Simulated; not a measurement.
We consider rock-salt BaSe, described by PBEsol+SOC (PAW).

Settings: plane-wave cutoff 520 eV, 10×10×10 k mesh, Fermi–Dirac smearing 0.01 eV, PAW data made under PBE.

Computed points:

```csv
V (Å³/atom),E − E_lowest (meV/atom)
32.986,17.78
33.687,7.61
34.389,1.83
35.091,0.00
35.793,1.70
36.495,6.57
37.197,14.27
```

Problem. What bulk modulus B0 and pressure derivative B′ does a third-order Birch–Murnaghan fit give?

Solution. V0 = 35.091 Å³/atom, B0 = 40.3 GPa, B′ = 4.5 (fit to the energies at full precision).

Measured, for comparison: equilibrium volume per atom 35.85 Å³/atom (room temperature, no zero-point or thermal correction; as tabulated in Lucero et al. (2012), arXiv:1111.4515). Computed less measured: equilibrium volume per atom -2.1 %.

The computed numbers hold no vibrational or temperature effects.

Cost on a shared machine: very roughly 4 core-minutes.
